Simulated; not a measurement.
bcc W was calculated with r²SCAN-D4 (plane waves, PAW).

Run with plane-wave cutoff 560 eV, 24×24×24 k mesh, Fermi–Dirac smearing 0.05 eV, no spin polarisation, scalar-relativistic PAW data made under PBE.

Pressure at four volumes; x = ln(V/15.820 Å³). One pressure is withheld.

| V (Å³/atom) | x | P (GPa) |
|---|---|---|
| 14.871 | -0.0619 | 22.72 |
| 15.820 | 0.0000 | 0.01 |
| 16.453 | 0.0392 | -11.77 |
| 16.769 | 0.0583 | ? |

Pass a parabola P(x) through the three rows shown, estimate the bulk modulus and its pressure derivative near zero pressure, and predict the withheld pressure.

Slopes between the rows: (0.01 − (22.72))/(0.0000 − (-0.0619)) = -366.88 and (-11.77 − (0.01))/(0.0392 − (0.0000)) = -300.51 GPa. Their difference over the span 0.1011 is c = 66.37/0.1011 = 656.5 GPa, so P(x) = 22.72 + (-366.88)(x − (-0.0619)) + 656.5 (x − (-0.0619))(x − (0.0000)). At the middle row B = −dP/dx = −[-366.88 + 656.5 × 0.0619] = 326.2 GPa, and B′ = dB/dP = 2c/B = 4.0. At x = 0.0583 the parabola gives -16.78 GPa; the run gives -16.80 GPa. The Birch–Murnaghan fit to the energies at all volumes has B0 = 324 GPa and B′ = 4.0.

Measured, for comparison: bulk modulus 312 GPa (zero-point energy and finite temperature contributions removed, sources range from 300 to 328; as tabulated in doi:10.1021/acs.jctc.3c00612). Computed less measured: bulk modulus +3.8 % (inside the range of the sources held).

Spin–orbit coupling is not included.
